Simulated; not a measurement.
# AlH₄+ (singlet): r2SCAN, PBE0, B3LYP over a scan of the distance H2–H3, cc-pVDZ, part 2 of 3

Gaussian basis; cc-pVDZ, all electrons in the functionals.

## 15. PBE0, 0.770 Å

File in.yaml:

```yaml
crystal:
  periodic: [false, false, false]
  atoms:
    - {symbol: Al, position_ang: [0.000000, 0.000000, -0.118619]}
    - {symbol: H, position_ang: [0.000000, -0.384792, 1.922431]}
    - {symbol: H, position_ang: [0.000000, 0.384794, 1.922430]}
    - {symbol: H, position_ang: [0.000000, 1.536935, -0.334772]}
    - {symbol: H, position_ang: [0.000000, -1.536935, -0.334770]}
basis:
  gaussian: {orbitals: cc-pVDZ}
total_charge: 1
hamiltonian: {xc: {name: PBE0}}
output: {orbitals: {seedname: orbitals}}
```

Started as:

```console
$ dft run in.yaml --threads 1 --pin off --events-out ev --progress --plain --max-ram 2393MiB
```

Log, cut to the lines that bear on the results:

```text
Functional definition: PBE0
  name "PBE0"
  cite "Adamo & Barone, J. Chem. Phys. 110, 6158 (1999) doi:10.1063/1.478522"
  cite "Perdew, Burke & Ernzerhof, Phys. Rev. Lett. 77, 3865 (1996) doi:10.1103/PhysRevLett.77.3865"
  parent pbe
[...]
350 factors; integrals over basis functions are off by at most 1.6e-3 eV
[...]
mean field -6649.19647685 eV, -244.3534635371 hartree, gradient 3.3e-5 eV, S^2 0.000000; 0 other end points of the search recorded, 0 dependent functions left out
reference -6649.19650450 eV, -244.3534645531 hartree; 8, 8 occupied and 30, 30 virtual orbitals, 350 factors
Total energy: -6649.19650450 eV, -244.3534645531 hartree
```

It took 0.51 s on 1 thread of Arm Neoverse V1, shared host.

## 16. PBE0, 0.826 Å

File in.yaml:

```yaml
crystal:
  periodic: [false, false, false]
  atoms:
    - {symbol: Al, position_ang: [0.000000, -0.001833, -0.118619]}
    - {symbol: H, position_ang: [0.000001, -0.386626, 1.922431]}
    - {symbol: H, position_ang: [-0.000001, 0.439374, 1.922431]}
    - {symbol: H, position_ang: [-0.000002, 1.535102, -0.334770]}
    - {symbol: H, position_ang: [0.000002, -1.538768, -0.334771]}
basis:
  gaussian: {orbitals: cc-pVDZ}
total_charge: 1
hamiltonian: {xc: {name: PBE0}}
output: {orbitals: {seedname: orbitals}}
```

Launched as before.

Log, cut to the lines that bear on the results:

```text
Functional definition: PBE0
  name "PBE0"
  cite "Adamo & Barone, J. Chem. Phys. 110, 6158 (1999) doi:10.1063/1.478522"
  cite "Perdew, Burke & Ernzerhof, Phys. Rev. Lett. 77, 3865 (1996) doi:10.1103/PhysRevLett.77.3865"
  parent pbe
[...]
352 factors; integrals over basis functions are off by at most 1.4e-3 eV
[...]
mean field -6649.17116374 eV, -244.3525332975 hartree, gradient 1.7e-5 eV, S^2 0.000000; 0 other end points of the search recorded, 0 dependent functions left out
reference -6649.17119127 eV, -244.3525343090 hartree; 8, 8 occupied and 30, 30 virtual orbitals, 352 factors
Total energy: -6649.17119127 eV, -244.3525343090 hartree
```

Wall time 0.51 s (1 thread of Arm Neoverse V1, shared host).

From 0.770 Å: +0.025 eV.

## 17. PBE0, 0.949 Å

File in.yaml:

```yaml
crystal:
  periodic: [false, false, false]
  atoms:
    - {symbol: Al, position_ang: [0.000000, -0.005831, -0.118619]}
    - {symbol: H, position_ang: [0.000001, -0.390624, 1.922431]}
    - {symbol: H, position_ang: [-0.000001, 0.558376, 1.922431]}
    - {symbol: H, position_ang: [-0.000002, 1.531104, -0.334770]}
    - {symbol: H, position_ang: [0.000002, -1.542766, -0.334771]}
basis:
  gaussian: {orbitals: cc-pVDZ}
total_charge: 1
hamiltonian: {xc: {name: PBE0}}
output: {forces: true, orbitals: {seedname: orbitals}}
```

The command is unchanged.

Log, cut to the lines that bear on the results:

```text
Functional definition: PBE0
  name "PBE0"
  cite "Adamo & Barone, J. Chem. Phys. 110, 6158 (1999) doi:10.1063/1.478522"
  cite "Perdew, Burke & Ernzerhof, Phys. Rev. Lett. 77, 3865 (1996) doi:10.1103/PhysRevLett.77.3865"
  parent pbe
[...]
352 factors; integrals over basis functions are off by at most 1.4e-3 eV
[...]
Atom 1 at     0.000001    -0.390624     1.922431 Å, force    -0.000004     3.134132     0.038647 eV/Å
Atom 2 at    -0.000001     0.558376     1.922431 Å, force     0.000004    -3.223798    -0.072458 eV/Å
Atom 3 at    -0.000002     1.531104    -0.334770 Å, force    -0.000000     0.150743    -0.088769 eV/Å
Atom 4 at     0.000002    -1.542766    -0.334771 Å, force     0.000000    -0.162900    -0.007678 eV/Å
Dipole moment:     0.000000     0.007353     0.252427 e Å
```

Wall time 0.63 s (1 thread of Arm Neoverse V1, shared host).

From 0.770 Å: +0.314 eV.

## 18. PBE0, 1.053 Å

File in.yaml:

```yaml
crystal:
  periodic: [false, false, false]
  atoms:
    - {symbol: Al, position_ang: [0.000000, -0.009211, -0.118619]}
    - {symbol: H, position_ang: [0.000001, -0.394004, 1.922431]}
    - {symbol: H, position_ang: [-0.000001, 0.658996, 1.922431]}
    - {symbol: H, position_ang: [-0.000002, 1.527724, -0.334770]}
    - {symbol: H, position_ang: [0.000002, -1.546146, -0.334771]}
basis:
  gaussian: {orbitals: cc-pVDZ}
total_charge: 1
hamiltonian: {xc: {name: PBE0}}
output: {forces: true, orbitals: {seedname: orbitals}}
```

Same command.

Log, cut to the lines that bear on the results:

```text
Functional definition: PBE0
  name "PBE0"
  cite "Adamo & Barone, J. Chem. Phys. 110, 6158 (1999) doi:10.1063/1.478522"
  cite "Perdew, Burke & Ernzerhof, Phys. Rev. Lett. 77, 3865 (1996) doi:10.1103/PhysRevLett.77.3865"
  parent pbe
[...]
353 factors; integrals over basis functions are off by at most 1.4e-3 eV
[...]
Atom 1 at     0.000001    -0.394004     1.922431 Å, force    -0.000005     3.834263     0.024932 eV/Å
Atom 2 at    -0.000001     0.658996     1.922431 Å, force     0.000005    -3.984151    -0.141647 eV/Å
Atom 3 at    -0.000002     1.527724    -0.334770 Å, force    -0.000000     0.156430    -0.131070 eV/Å
Atom 4 at     0.000002    -1.546146    -0.334771 Å, force     0.000000    -0.175123    -0.002473 eV/Å
Dipole moment:     0.000000     0.015756     0.267945 e Å
```

Wall time 0.63 s (1 thread of Arm Neoverse V1, shared host).

From 0.770 Å: +0.694 eV.

## 19. PBE0, 1.226 Å

File in.yaml:

```yaml
crystal:
  periodic: [false, false, false]
  atoms:
    - {symbol: Al, position_ang: [0.000000, -0.014834, -0.118619]}
    - {symbol: H, position_ang: [0.000001, -0.399627, 1.922431]}
    - {symbol: H, position_ang: [-0.000001, 0.826373, 1.922431]}
    - {symbol: H, position_ang: [-0.000002, 1.522101, -0.334770]}
    - {symbol: H, position_ang: [0.000002, -1.551769, -0.334771]}
basis:
  gaussian: {orbitals: cc-pVDZ}
total_charge: 1
hamiltonian: {xc: {name: PBE0}}
output: {orbitals: {seedname: orbitals}}
```

The command is unchanged.

Log, cut to the lines that bear on the results:

```text
Functional definition: PBE0
  name "PBE0"
  cite "Adamo & Barone, J. Chem. Phys. 110, 6158 (1999) doi:10.1063/1.478522"
  cite "Perdew, Burke & Ernzerhof, Phys. Rev. Lett. 77, 3865 (1996) doi:10.1103/PhysRevLett.77.3865"
  parent pbe
[...]
355 factors; integrals over basis functions are off by at most 1.4e-3 eV
[...]
mean field -6647.77296873 eV, -244.3011505784 hartree, gradient 3.1e-5 eV, S^2 0.000000; 0 other end points of the search recorded, 0 dependent functions left out
reference -6647.77299590 eV, -244.3011515768 hartree; 8, 8 occupied and 30, 30 virtual orbitals, 355 factors
Total energy: -6647.77299590 eV, -244.3011515768 hartree
```

It took 0.51 s on 1 thread of Arm Neoverse V1, shared host.

From 0.770 Å: +1.424 eV.

The fields below are evaluated on a grid from the run's orbitals.

Frontier orbitals at PBE0/cc-pVDZ, with the share of their density that lies nearest to each atom:

```
orbital  energy (eV)                     lies on
   HOMO       -15.68  H4 49 %; H5 33 %; Al1 12 %
   LUMO        -7.93    H3 48 %; H2 35 %; H5 9 %
```

ELF in a plane through or near 5 of the atoms.

Ten even steps from '0' (0.00) to '9' (1.00):
```
0000000000000000000000000000
0000000000000000000000000000
0000000000000011000000000000
0000000000148998620000000000
0000000002799999984000000000
0000000015999999996100000000
0000000014789999993000000000
0000012232101689820000000000
0000268861277325213553000000
0001699993378502689999500000
0003899999501027999999710000
0003999999983479999999710000
0001799999982599999999400000
0000389999841599999994100000
0000014786200389999960000000
0000000000000025663100000000
0000000000000000000000000000
0000000000000000000000000000
0000000000000000000000000000
0000000000000000000000000000
```
The map spans 8.7 Å across and 8.6 Å up, centred on the molecule. Atoms in the plane (x, y in Å): Al1 (-0.6, 0.4), H2 (0.7, -1.2), H3 (1.5, -0.3), H4 (0.2, 1.7), H5 (-1.8, -0.6).

On the surface of density 0.002 e/bohr³ the electrostatic potential runs from 4.85 to 10.15 V.

## 20. PBE0, 1.396 Å

File in.yaml:

```yaml
crystal:
  periodic: [false, false, false]
  atoms:
    - {symbol: Al, position_ang: [0.000000, -0.020359, -0.118619]}
    - {symbol: H, position_ang: [0.000001, -0.405152, 1.922431]}
    - {symbol: H, position_ang: [-0.000001, 0.990848, 1.922431]}
    - {symbol: H, position_ang: [-0.000002, 1.516576, -0.334770]}
    - {symbol: H, position_ang: [0.000002, -1.557294, -0.334771]}
basis:
  gaussian: {orbitals: cc-pVDZ}
total_charge: 1
magnetization: {spin_polarized: true, initial_magnetization: 0}
hamiltonian: {xc: {name: PBE0}}
output: {forces: true, orbitals: {seedname: orbitals}}
```

Same command.

Log, cut to the lines that bear on the results:

```text
Functional definition: PBE0
  name "PBE0"
  cite "Adamo & Barone, J. Chem. Phys. 110, 6158 (1999) doi:10.1063/1.478522"
  cite "Perdew, Burke & Ernzerhof, Phys. Rev. Lett. 77, 3865 (1996) doi:10.1103/PhysRevLett.77.3865"
  parent pbe
[...]
355 factors; integrals over basis functions are off by at most 1.5e-3 eV
[...]
Atom 1 at     0.000001    -0.405152     1.922431 Å, force    -0.000005     3.781594    -0.084427 eV/Å
Atom 2 at    -0.000001     0.990848     1.922431 Å, force     0.000005    -4.137540    -0.342382 eV/Å
Atom 3 at    -0.000002     1.516576    -0.334770 Å, force    -0.000000     0.188439    -0.257440 eV/Å
Atom 4 at     0.000002    -1.557294    -0.334771 Å, force     0.000000    -0.226668     0.005751 eV/Å
Dipole moment:    -0.000000     0.064418     0.293841 e Å
```

Run time: 0.96 s. Hardware: 1 thread of Arm Neoverse V1, shared host.

From the report: ⟨S²⟩ of the determinant 0.000 (pure singlet: 0.00).

From 0.770 Å: +2.146 eV.

## 21. PBE0, 1.651 Å

File in.yaml:

```yaml
crystal:
  periodic: [false, false, false]
  atoms:
    - {symbol: Al, position_ang: [0.000000, -0.028646, -0.118619]}
    - {symbol: H, position_ang: [0.000001, -0.413439, 1.922431]}
    - {symbol: H, position_ang: [-0.000001, 1.237561, 1.922431]}
    - {symbol: H, position_ang: [-0.000002, 1.508289, -0.334770]}
    - {symbol: H, position_ang: [0.000002, -1.565581, -0.334771]}
basis:
  gaussian: {orbitals: cc-pVDZ}
total_charge: 1
magnetization: {spin_polarized: true, initial_magnetization: 0}
hamiltonian: {xc: {name: PBE0}}
output: {forces: true, orbitals: {seedname: orbitals}}
```

The command is unchanged.

Log, cut to the lines that bear on the results:

```text
Functional definition: PBE0
  name "PBE0"
  cite "Adamo & Barone, J. Chem. Phys. 110, 6158 (1999) doi:10.1063/1.478522"
  cite "Perdew, Burke & Ernzerhof, Phys. Rev. Lett. 77, 3865 (1996) doi:10.1103/PhysRevLett.77.3865"
  parent pbe
[...]
354 factors; integrals over basis functions are off by at most 1.5e-3 eV
[...]
Atom 1 at     0.000001    -0.413439     1.922431 Å, force    -0.000004     3.109151    -0.217942 eV/Å
Atom 2 at    -0.000001     1.237561     1.922431 Å, force     0.000004    -3.585525    -0.428563 eV/Å
Atom 3 at    -0.000002     1.508289    -0.334770 Å, force    -0.000000     0.221533    -0.332150 eV/Å
Atom 4 at     0.000002    -1.565581    -0.334771 Å, force     0.000000    -0.273453    -0.005335 eV/Å
Dipole moment:    -0.000000     0.118998     0.295224 e Å
```

Run time: 2.1 s. Hardware: 1 thread of Arm Neoverse V1, shared host.

From the report: ⟨S²⟩ of the determinant 0.000 (pure singlet: 0.00).

From 0.770 Å: +3.134 eV.

## 22. PBE0, 2.068 Å

File in.yaml:

```yaml
crystal:
  periodic: [false, false, false]
  atoms:
    - {symbol: Al, position_ang: [0.000000, -0.042199, -0.118619]}
    - {symbol: H, position_ang: [0.000001, -0.426992, 1.922431]}
    - {symbol: H, position_ang: [-0.000001, 1.641008, 1.922431]}
    - {symbol: H, position_ang: [-0.000001, 1.494736, -0.334770]}
    - {symbol: H, position_ang: [0.000001, -1.579134, -0.334771]}
basis:
  gaussian: {orbitals: cc-pVDZ}
total_charge: 1
magnetization: {spin_polarized: true, initial_magnetization: 0}
hamiltonian: {xc: {name: PBE0}}
output: {orbitals: {seedname: orbitals}}
```

Launched as before.

Log, cut to the lines that bear on the results:

```text
Functional definition: PBE0
  name "PBE0"
  cite "Adamo & Barone, J. Chem. Phys. 110, 6158 (1999) doi:10.1063/1.478522"
  cite "Perdew, Burke & Ernzerhof, Phys. Rev. Lett. 77, 3865 (1996) doi:10.1103/PhysRevLett.77.3865"
  parent pbe
[...]
352 factors; integrals over basis functions are off by at most 1.5e-3 eV
[...]
mean field -6645.15030727 eV, -244.2047695475 hartree, gradient 2.6e-5 eV, S^2 0.641710; 3 other end points of the search recorded, 0 dependent functions left out
reference -6645.15033676 eV, -244.2047706313 hartree; 8, 8 occupied and 30, 30 virtual orbitals, 352 factors
Total energy: -6645.15033676 eV, -244.2047706313 hartree
```

It took 2.4 s on 1 thread of Arm Neoverse V1, shared host.

From the report: ⟨S²⟩ of the determinant 0.642 (pure singlet: 0.00). The determinant is far from a pure spin state, so its energy mixes those of several spin states (harmless only where they are near-degenerate, as at dissociation).

From 0.770 Å: +4.046 eV.

## 23. PBE0, 2.596 Å

File in.yaml:

```yaml
crystal:
  periodic: [false, false, false]
  atoms:
    - {symbol: Al, position_ang: [0.000000, -0.059359, -0.118619]}
    - {symbol: H, position_ang: [0.000001, -0.444152, 1.922431]}
    - {symbol: H, position_ang: [-0.000001, 2.151848, 1.922431]}
    - {symbol: H, position_ang: [-0.000001, 1.477576, -0.334770]}
    - {symbol: H, position_ang: [0.000001, -1.596294, -0.334771]}
basis:
  gaussian: {orbitals: cc-pVDZ}
total_charge: 1
magnetization: {spin_polarized: true, initial_magnetization: 0}
hamiltonian: {xc: {name: PBE0}}
output: {orbitals: {seedname: orbitals}}
```

Same command.

Log, cut to the lines that bear on the results:

```text
Functional definition: PBE0
  name "PBE0"
  cite "Adamo & Barone, J. Chem. Phys. 110, 6158 (1999) doi:10.1063/1.478522"
  cite "Perdew, Burke & Ernzerhof, Phys. Rev. Lett. 77, 3865 (1996) doi:10.1103/PhysRevLett.77.3865"
  parent pbe
[...]
352 factors; integrals over basis functions are off by at most 1.5e-3 eV
[...]
mean field -6644.77910909 eV, -244.1911282659 hartree, gradient 2.3e-5 eV, S^2 0.890936; 3 other end points of the search recorded, 0 dependent functions left out
reference -6644.77913996 eV, -244.1911294005 hartree; 8, 8 occupied and 30, 30 virtual orbitals, 352 factors
Total energy: -6644.77913996 eV, -244.1911294005 hartree
```

Run time: 2.3 s. Hardware: 1 thread of Arm Neoverse V1, shared host.

From the report: ⟨S²⟩ of the determinant 0.891 (pure singlet: 0.00). The determinant is far from a pure spin state, so its energy mixes those of several spin states (harmless only where they are near-degenerate, as at dissociation).

From 0.770 Å: +4.417 eV.

## 24. B3LYP, 0.607 Å

File in.yaml:

```yaml
crystal:
  periodic: [false, false, false]
  atoms:
    - {symbol: Al, position_ang: [0.000000, 0.005284, -0.118619]}
    - {symbol: H, position_ang: [0.000000, -0.379509, 1.922431]}
    - {symbol: H, position_ang: [0.000000, 0.227491, 1.922431]}
    - {symbol: H, position_ang: [-0.000002, 1.542219, -0.334770]}
    - {symbol: H, position_ang: [0.000002, -1.531651, -0.334771]}
basis:
  gaussian: {orbitals: cc-pVDZ}
total_charge: 1
hamiltonian: {xc: {name: B3LYP}}
```

The command is unchanged.

Log, cut to the lines that bear on the results:

```text
Functional definition: B3LYP
  name "B3LYP"
  cite "Stephens, Devlin, Chabalowski & Frisch, J. Phys. Chem. 98, 11623 (1994) doi:10.1021/j100096a001"
  cite "Becke, Phys. Rev. A 38, 3098 (1988) doi:10.1103/PhysRevA.38.3098"
  cite "Lee, Yang & Parr, Phys. Rev. B 37, 785 (1988) doi:10.1103/PhysRevB.37.785"
  cite "Vosko, Wilk & Nusair, Can. J. Phys. 58, 1200 (1980) doi:10.1139/p80-159"
[...]
350 factors; integrals over basis functions are off by at most 1.5e-3 eV
[...]
mean field -6652.61518285 eV, -244.4790986653 hartree, gradient 6.8e-6 eV, S^2 0.000000; 0 other end points of the search recorded, 0 dependent functions left out
reference -6652.61540021 eV, -244.4791066530 hartree; 8, 8 occupied and 30, 30 virtual orbitals, 350 factors
Total energy: -6652.61540021 eV, -244.4791066530 hartree
```

Run time: 0.51 s. Hardware: 1 thread of Arm Neoverse V1, shared host.

## 25. B3LYP, 0.693 Å

File in.yaml:

```yaml
crystal:
  periodic: [false, false, false]
  atoms:
    - {symbol: Al, position_ang: [0.000000, 0.002489, -0.118619]}
    - {symbol: H, position_ang: [0.000000, -0.382304, 1.922431]}
    - {symbol: H, position_ang: [0.000000, 0.310696, 1.922431]}
    - {symbol: H, position_ang: [-0.000002, 1.539424, -0.334770]}
    - {symbol: H, position_ang: [0.000002, -1.534446, -0.334771]}
basis:
  gaussian: {orbitals: cc-pVDZ}
total_charge: 1
hamiltonian: {xc: {name: B3LYP}}
```

The command is unchanged.

Log, cut to the lines that bear on the results:

```text
Functional definition: B3LYP
  name "B3LYP"
  cite "Stephens, Devlin, Chabalowski & Frisch, J. Phys. Chem. 98, 11623 (1994) doi:10.1021/j100096a001"
  cite "Becke, Phys. Rev. A 38, 3098 (1988) doi:10.1103/PhysRevA.38.3098"
  cite "Lee, Yang & Parr, Phys. Rev. B 37, 785 (1988) doi:10.1103/PhysRevB.37.785"
  cite "Vosko, Wilk & Nusair, Can. J. Phys. 58, 1200 (1980) doi:10.1139/p80-159"
[...]
350 factors; integrals over basis functions are off by at most 1.4e-3 eV
[...]
mean field -6653.16522757 eV, -244.4993124359 hartree, gradient 8.5e-6 eV, S^2 0.000000; 0 other end points of the search recorded, 0 dependent functions left out
reference -6653.16544401 eV, -244.4993203897 hartree; 8, 8 occupied and 30, 30 virtual orbitals, 350 factors
Total energy: -6653.16544401 eV, -244.4993203897 hartree
```

It took 0.54 s on 1 thread of Arm Neoverse V1, shared host.

## 26. B3LYP, 0.770 Å

File in.yaml:

```yaml
crystal:
  periodic: [false, false, false]
  atoms:
    - {symbol: Al, position_ang: [0.000000, 0.000000, -0.118619]}
    - {symbol: H, position_ang: [0.000000, -0.384792, 1.922431]}
    - {symbol: H, position_ang: [0.000000, 0.384794, 1.922430]}
    - {symbol: H, position_ang: [0.000000, 1.536935, -0.334772]}
    - {symbol: H, position_ang: [0.000000, -1.536935, -0.334770]}
basis:
  gaussian: {orbitals: cc-pVDZ}
total_charge: 1
hamiltonian: {xc: {name: B3LYP}}
```

Launched as before.

Log, cut to the lines that bear on the results:

```text
Functional definition: B3LYP
  name "B3LYP"
  cite "Stephens, Devlin, Chabalowski & Frisch, J. Phys. Chem. 98, 11623 (1994) doi:10.1021/j100096a001"
  cite "Becke, Phys. Rev. A 38, 3098 (1988) doi:10.1103/PhysRevA.38.3098"
  cite "Lee, Yang & Parr, Phys. Rev. B 37, 785 (1988) doi:10.1103/PhysRevB.37.785"
  cite "Vosko, Wilk & Nusair, Can. J. Phys. 58, 1200 (1980) doi:10.1139/p80-159"
[...]
350 factors; integrals over basis functions are off by at most 1.6e-3 eV
[...]
mean field -6653.30422051 eV, -244.5044203323 hartree, gradient 1.3e-5 eV, S^2 0.000000; 0 other end points of the search recorded, 0 dependent functions left out
reference -6653.30443638 eV, -244.5044282653 hartree; 8, 8 occupied and 30, 30 virtual orbitals, 350 factors
Total energy: -6653.30443638 eV, -244.5044282653 hartree
```

Wall time 0.48 s (1 thread of Arm Neoverse V1, shared host).

## 27. B3LYP, 0.826 Å

File in.yaml:

```yaml
crystal:
  periodic: [false, false, false]
  atoms:
    - {symbol: Al, position_ang: [0.000000, -0.001833, -0.118619]}
    - {symbol: H, position_ang: [0.000001, -0.386626, 1.922431]}
    - {symbol: H, position_ang: [-0.000001, 0.439374, 1.922431]}
    - {symbol: H, position_ang: [-0.000002, 1.535102, -0.334770]}
    - {symbol: H, position_ang: [0.000002, -1.538768, -0.334771]}
basis:
  gaussian: {orbitals: cc-pVDZ}
total_charge: 1
hamiltonian: {xc: {name: B3LYP}}
```

Launched as before.

Log, cut to the lines that bear on the results:

```text
Functional definition: B3LYP
  name "B3LYP"
  cite "Stephens, Devlin, Chabalowski & Frisch, J. Phys. Chem. 98, 11623 (1994) doi:10.1021/j100096a001"
  cite "Becke, Phys. Rev. A 38, 3098 (1988) doi:10.1103/PhysRevA.38.3098"
  cite "Lee, Yang & Parr, Phys. Rev. B 37, 785 (1988) doi:10.1103/PhysRevB.37.785"
  cite "Vosko, Wilk & Nusair, Can. J. Phys. 58, 1200 (1980) doi:10.1139/p80-159"
[...]
352 factors; integrals over basis functions are off by at most 1.4e-3 eV
[...]
mean field -6653.27380556 eV, -244.5033026034 hartree, gradient 8.5e-6 eV, S^2 0.000000; 0 other end points of the search recorded, 0 dependent functions left out
reference -6653.27402128 eV, -244.5033105308 hartree; 8, 8 occupied and 30, 30 virtual orbitals, 352 factors
Total energy: -6653.27402128 eV, -244.5033105308 hartree
```

It took 0.51 s on 1 thread of Arm Neoverse V1, shared host.

From 0.770 Å: +0.030 eV.

## 28. B3LYP, 0.949 Å

File in.yaml:

```yaml
crystal:
  periodic: [false, false, false]
  atoms:
    - {symbol: Al, position_ang: [0.000000, -0.005831, -0.118619]}
    - {symbol: H, position_ang: [0.000001, -0.390624, 1.922431]}
    - {symbol: H, position_ang: [-0.000001, 0.558376, 1.922431]}
    - {symbol: H, position_ang: [-0.000002, 1.531104, -0.334770]}
    - {symbol: H, position_ang: [0.000002, -1.542766, -0.334771]}
basis:
  gaussian: {orbitals: cc-pVDZ}
total_charge: 1
hamiltonian: {xc: {name: B3LYP}}
```

The command is unchanged.

Log, cut to the lines that bear on the results:

```text
Functional definition: B3LYP
  name "B3LYP"
  cite "Stephens, Devlin, Chabalowski & Frisch, J. Phys. Chem. 98, 11623 (1994) doi:10.1021/j100096a001"
  cite "Becke, Phys. Rev. A 38, 3098 (1988) doi:10.1103/PhysRevA.38.3098"
  cite "Lee, Yang & Parr, Phys. Rev. B 37, 785 (1988) doi:10.1103/PhysRevB.37.785"
  cite "Vosko, Wilk & Nusair, Can. J. Phys. 58, 1200 (1980) doi:10.1139/p80-159"
[...]
352 factors; integrals over basis functions are off by at most 1.4e-3 eV
[...]
mean field -6652.97662080 eV, -244.4923812649 hartree, gradient 3.1e-5 eV, S^2 0.000000; 0 other end points of the search recorded, 0 dependent functions left out
reference -6652.97683600 eV, -244.4923891733 hartree; 8, 8 occupied and 30, 30 virtual orbitals, 352 factors
Total energy: -6652.97683600 eV, -244.4923891733 hartree
```

Wall time 0.51 s (1 thread of Arm Neoverse V1, shared host).

From 0.770 Å: +0.328 eV.

(Part 2 of 3 ends here.)
